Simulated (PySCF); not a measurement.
**[CF3]− (SMILES F[C-](F)F): B3LYP/STO-3G**

What is the energy change on altering one bond length of [CF3]− at B3LYP/STO-3G? 

The results are computed with PySCF 2.14.0.

8 further runs of the same task are left out: 8 set aside as unsound or not needed.

### 1 The structure to begin with

[CF3]−: 4 atoms, total charge -1, spin state singlet. SMILES: `F[C-](F)F`. The coordinates come from a PBE0-D4/def2-TZVPD relaxation.

Bond lengths: F1–C2 1.420 Å, C2–F3 1.420 Å, C2–F4 1.420 Å. Angles: F1–C2–F3 100.0°, F1–C2–F4 100.0°, F3–C2–F4 100.0°.

### 2 A single-point energy at B3LYP/STO-3G

Input file calc.py:

```python
from pyscf import gto, dft

molecule = gto.M(
    atom='F -1.222100 0.038800 0.331900; C -0.066700 -0.100500 -0.481500; F 0.670200 -1.034400 0.293700; F 0.618700 1.096100 -0.144200',
    verbose=3,
    basis='sto-3g',
    max_memory=1860,
    charge=-1,
)

mf = dft.RKS(molecule)
mf.xc = 'b3lyp'
mf.conv_tol = 1e-10
mf.grids.level = 5
mf.kernel()
if not mf.converged:
    mf = mf.newton().run(mf.mo_coeff, mf.mo_occ)

e_final = mf.e_tot
print(f'total energy: {e_final:.8f} hartree')
```

Run with:

```
$ OMP_NUM_THREADS=1 python calc.py
```

Standard output:

```text
converged SCF energy = -332.578364263251
total energy: -332.57836426 hartree
```

Run time: 2.8 s. Hardware: 1 thread of Arm Neoverse V2, shared host; peak memory 0.2 GiB.

### 3 The distorted shape

Input file run.py:

```python
from pyscf import gto, dft

system = gto.Mole()
system.atom = '''
F     -4.056101     0.283907     1.856851
C     -0.126045    -0.189917    -0.909903
F      1.266494    -1.954733     0.555013
F      1.169174     2.071329    -0.272499
'''
system.basis = 'sto-3g'
system.verbose = 4
system.max_memory = 1860
system.charge = -1
system.unit = 'bohr'
system.build()

mf = dft.RKS(system, xc='b3lyp')
mf.grids.level = 5
mf.conv_tol = 1e-10
mf.kernel()
if not mf.converged:
    mf = mf.newton().run(mf.mo_coeff, mf.mo_occ)

etot = mf.e_tot
print('E = %.10f Eh' % etot)
```

Run with:

```
$ OMP_NUM_THREADS=1 python run.py
```

Standard output:

```text
PySCF version 2.14.0

[INPUT] num. atoms = 4
[INPUT] num. electrons = 34
[INPUT] charge = -1
[INPUT] spin (= nelec alpha-beta = 2S) = 0
[INPUT] symmetry False subgroup None
[INPUT] Mole.unit = bohr
[INPUT] Symbol           X                Y                Z      unit          X                Y                Z       unit  Magmom
[INPUT]  1 F     -2.146396214390   0.150237114421   0.982603233274 AA   -4.056101000000   0.283907000000   1.856851000000 Bohr   0.0
[INPUT]  2 C     -0.066700141550  -0.100499748366  -0.481499931748 AA   -0.126045000000  -0.189917000000  -0.909903000000 Bohr   0.0
[INPUT]  3 F      0.670199762567  -1.034400157033   0.293700231364 AA    1.266494000000  -1.954733000000   0.555013000000 Bohr   0.0
[INPUT]  4 F      0.618700236400   1.096100103118  -0.144200260798 AA    1.169174000000   2.071329000000  -0.272499000000 Bohr   0.0

nuclear repulsion = 98.5057442452241
number of shells = 12
number of NR pGTOs = 60
number of NR cGTOs = 20
basis = sto-3g
ecp = {}

******** <class 'pyscf.dft.rks.RKS'> ********
method = RKS
initial guess = minao
damping factor = 0
level_shift factor = 0
DIIS = <class 'pyscf.scf.diis.CDIIS'>
diis_start_cycle = 1
diis_space = 8
diis_damp = 0
SCF conv_tol = 1e-10
SCF conv_tol_grad = None
SCF max_cycles = 50
direct_scf = True
direct_scf_tol = 1e-13
XC library pyscf.dft.libxc version 7.0.0
    S. Lehtola, C. Steigemann, M. J.T. Oliveira, and M. A.L. Marques.,  SoftwareX 7, 1–5 (2018)
XC functionals = b3lyp
    P. J. Stephens, F. J. Devlin, C. F. Chabalowski, and M. J. Frisch.,  J. Phys. Chem. 98, 11623 (1994)
radial grids:
    Treutler-Ahlrichs [JCP 102, 346 (1995); DOI:10.1063/1.469408] (M4) radial grids

becke partition: Becke, JCP 88, 2547 (1988); DOI:10.1063/1.454033
pruning grids: <function nwchem_prune>
grids dens level: 5
symmetrized grids: False
atomic radii adjust function: <function treutler_atomic_radii_adjust>
small_rho_cutoff = 0
Set gradient conv threshold to 1e-05
Initial guess from minao.
tot grids = 174616
init E= -332.428933173195
  HOMO = -0.290019636533401  LUMO = -0.0807709683493646  gap/eV = 5.69395
cycle= 1 E= -332.187502022404  delta_E= 0.241  |g|= 0.535  |ddm|= 2.26
  HOMO = 0.483726714679385  LUMO = 0.633303999468642  gap/eV = 4.07021
cycle= 2 E= -316.497419854208  delta_E= 15.7  |g|= 1.18  |ddm|= 6.76
  HOMO = 0.392672165837936  LUMO = 0.57268090308536  gap/eV = 4.89829
cycle= 3 E= -332.209630537579  delta_E= -15.7  |g|= 0.432  |ddm|= 6.88
  HOMO = 0.317764614511867  LUMO = 0.396478238275312  gap/eV = 2.14191
cycle= 4 E= -332.424476654468  delta_E= -0.215  |g|= 0.174  |ddm|= 1.39
  HOMO = 0.253943685563581  LUMO = 0.460561580427716  gap/eV = 5.62236
cycle= 5 E= -332.282963818586  delta_E= 0.142  |g|= 0.252  |ddm|= 0.985
  HOMO = 0.247375444495942  LUMO = 0.449889687405321  gap/eV = 5.51069
cycle= 6 E= -332.289417690727  delta_E= -0.00645  |g|= 0.245  |ddm|= 0.0439
  HOMO = 0.249753469748367  LUMO = 0.400540581127784  gap/eV = 4.10313
cycle= 7 E= -332.359617128878  delta_E= -0.0702  |g|= 0.258  |ddm|= 0.462
  HOMO = 0.303531968859951  LUMO = 0.388573858510364  gap/eV = 2.31411
cycle= 8 E= -332.442791293862  delta_E= -0.0832  |g|= 0.0542  |ddm|= 0.912
  HOMO = 0.278190554588651  LUMO = 0.385645559095817  gap/eV = 2.92400
cycle= 9 E= -332.443920730965  delta_E= -0.00113  |g|= 0.0331  |ddm|= 0.163
  HOMO = 0.276731972613443  LUMO = 0.385466067549655  gap/eV = 2.95881
cycle= 10 E= -332.443628872257  delta_E= 0.000292  |g|= 0.0389  |ddm|= 0.0205
  HOMO = 0.279208034826643  LUMO = 0.385368131354082  gap/eV = 2.88876
cycle= 11 E= -332.444251348918  delta_E= -0.000622  |g|= 0.0229  |ddm|= 0.0316
  HOMO = 0.281197922620201  LUMO = 0.385324547147157  gap/eV = 2.83343
cycle= 12 E= -332.444543284134  delta_E= -0.000292  |g|= 0.00714  |ddm|= 0.0303
  HOMO = 0.281898973204313  LUMO = 0.38531683745956  gap/eV = 2.81414
cycle= 13 E= -332.444572649991  delta_E= -2.94e-05  |g|= 0.00146  |ddm|= 0.0107
  HOMO = 0.282090032420813  LUMO = 0.385314630003983  gap/eV = 2.80888
cycle= 14 E= -332.44457390998  delta_E= -1.26e-06  |g|= 0.000104  |ddm|= 0.00291
  HOMO = 0.282076521971979  LUMO = 0.385315093025831  gap/eV = 2.80926
cycle= 15 E= -332.444573916398  delta_E= -6.42e-09  |g|= 9.59e-06  |ddm|= 0.000212
  HOMO = 0.282077436185289  LUMO = 0.385315062084618  gap/eV = 2.80924
cycle= 16 E= -332.444573916451  delta_E= -5.35e-11  |g|= 1.96e-06  |ddm|= 1.65e-05
  HOMO = 0.282079080700714  LUMO = 0.385315016720938  gap/eV = 2.80919
Extra cycle  E= -332.444573916363  delta_E= 8.79e-11  |g|= 1.24e-05  |ddm|= 2.66e-05
converged SCF energy = -332.444573916363
E = -332.4445739164 Eh
```

It took 4.2 s on 1 thread of Arm Neoverse V2, shared host; peak memory 0.2 GiB.

### 4 Summary of results

Level: B3LYP/STO-3G.

| quantity | value |
| --- | --- |
| first shape: total energy | -332.57836 Eh |
| first shape: HOMO energy | 8.25 eV |
| first shape: LUMO energy | 19.33 eV |
| first shape: HOMO–LUMO gap (to an unbound level, set by the basis) | 11.08 eV |
| distorted shape: total energy | -332.44457 Eh |
| distorted shape: HOMO energy | 7.68 eV |
| distorted shape: LUMO energy | 10.48 eV |
| distorted shape: HOMO–LUMO gap (to an unbound level, set by the basis) | 2.81 eV |
| energy change with the F1–C2 bond stretched from 1.420 to 2.556 Å | 3.641 eV |

**Reading.** With the F1–C2 bond stretched from 1.420 to 2.556 Å the energy rises by 3.64 eV (84 kcal/mol). The first shape isn't relaxed at this level, so the change isn't measured from a minimum. The minimal basis adds a large error of its own. Mulliken charges (first shape) run from -0.28 on F1 to -0.17 on C2; they depend strongly on the basis. The HOMO (first shape) lies at positive energy, 8.25 eV; only total energies tell whether the electron is bound. Mulliken charges (distorted shape) run from -0.44 on F1 to -0.18 on C2; they depend strongly on the basis. The HOMO (distorted shape) lies at positive energy, 7.68 eV; only total energies tell whether the electron is bound.
